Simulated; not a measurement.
**PH3O4: from a rough start to a minimum**

The task is to find a stationary geometry of PH3O4, then compute its harmonic vibrations to see whether it is a minimum and to get the zero-point energy and entropy.

The runs use an electronic-structure code, Gaussian basis; RKS PBE0-D4/def2-TZVP.

Plan: relaxation at PBE0-D4/def2-TZVP; harmonic vibrations at the same level.

1 further run of the same task is left out (set aside as unsound or not needed).

### 1 Starting geometry

SMILES `O=P(O)(O)O`, 8 atoms, charge 0, spin multiplicity 1.

Atoms are counted from 1 here; the program's logs count them from 0.

Bond lengths: O1–P2 1.465 Å, P2–O3 1.588 Å, P2–O4 1.588 Å, P2–O5 1.588 Å, O3–H6 0.955 Å, O4–H7 0.955 Å, O5–H8 0.955 Å. Angles: O1–P2–O3 115.5°, O1–P2–O4 115.3°, O1–P2–O5 115.4°, O3–P2–O4 102.9°, O3–P2–O5 102.9°, O4–P2–O5 103.0°, P2–O3–H6 109.6°, P2–O4–H7 109.3°, P2–O5–H8 109.3°.

As a file:

| atom | x (Å) | y (Å) | z (Å) |
| --- | --- | --- | --- |
| O1 | -1.2687 | 0.4415 | 0.8670 |
| P2 | -0.1062 | 0.0355 | 0.0741 |
| O3 | 1.2391 | -0.1737 | 0.8909 |
| O4 | 0.3263 | 1.0510 | -1.0677 |
| O5 | -0.2621 | -1.3372 | -0.7083 |
| H6 | 1.3012 | 0.4851 | 1.5789 |
| H7 | -0.4544 | 1.4432 | -1.4542 |
| H8 | -0.7752 | -1.9454 | -0.1806 |

The start is a GFN2-xTB geometry.

### 2 Geometry optimisation, PBE0-D4/def2-TZVP

Contents of in.yaml:

```yaml
crystal:
  periodic: [false, false, false]
  atoms:
    - {symbol: O, position_ang: [-1.268690, 0.441540, 0.866990]}
    - {symbol: P, position_ang: [-0.106220, 0.035450, 0.074070]}
    - {symbol: O, position_ang: [1.239130, -0.173680, 0.890880]}
    - {symbol: O, position_ang: [0.326350, 1.051030, -1.067750]}
    - {symbol: O, position_ang: [-0.262090, -1.337180, -0.708280]}
    - {symbol: H, position_ang: [1.301150, 0.485090, 1.578890]}
    - {symbol: H, position_ang: [-0.454390, 1.443190, -1.454170]}
    - {symbol: H, position_ang: [-0.775240, -1.945440, -0.180630]}
basis:
  gaussian: {orbitals: def2-TZVP}
hamiltonian: {xc: pbe0, dispersion: d4}
relax: {f_tol: 0.005, max_steps: 150}
```

Launch:

```console
dft run in.yaml --threads 2 --pin off --events-out ev --progress --plain --max-ram 32768MiB --backend cpu
```

After this run come: Vibrations by finite differences.

Q: Predict the results of all the runs planned. Wanted: point group; shift from the start; total energy; dispersion term; dipole moment; lowest, highest wavenumber; zero-point energy.

The runs gave:

| quantity | value |
| --- | --- |
| point group | C3 |
| steps | 7 |
| shift from the start (rms) | 0.025 Å |
| total energy | -17521.5560 eV |
| dispersion term | -134 meV |
| dipole moment | 0.35 D |
| lowest, highest wavenumber | 167, 3871 cm⁻¹ |
| zero-point energy | 129.5 kJ/mol |
| entropy at 298.15 K | 311.3 J/(mol K) |

In words: The relaxed geometry lies 0.025 Å (rms) from the start; the bond that changed most is O3–H6, from 0.955 to 0.963 Å. All wavenumbers are real, so the end point is a minimum. The stiffest mode, 3871 cm⁻¹, is an O–H stretch, and 2 modes under 200 cm⁻¹ make the vibrational entropy uncertain. Harmonic hybrid wavenumbers usually lie a few per cent above measured fundamentals. The largest Mulliken charge, +0.80 e, sits on P2.

**Sources of the measured values.**

“Photocatalytic hydrogen peroxide splitting on metal-free powders assisted by phosphoric acid as a stabilizer”, 2020, pmc:7341847 reports, for a solution of H3O4P at 293 K: vibrational band 899.7 cm⁻¹.

Wall time of the runs with 8 atoms in the input: PBE0-D4/def2-TZVPP single point, 6 s; PBE0-D4/def2-TZVP relaxation, 51 s; PBE0-D4/def2-TZVP vibrational analysis, 3.8 min. They ran on 2 threads (processor not recorded). Each time covers all that its run computed. The program was a development build.
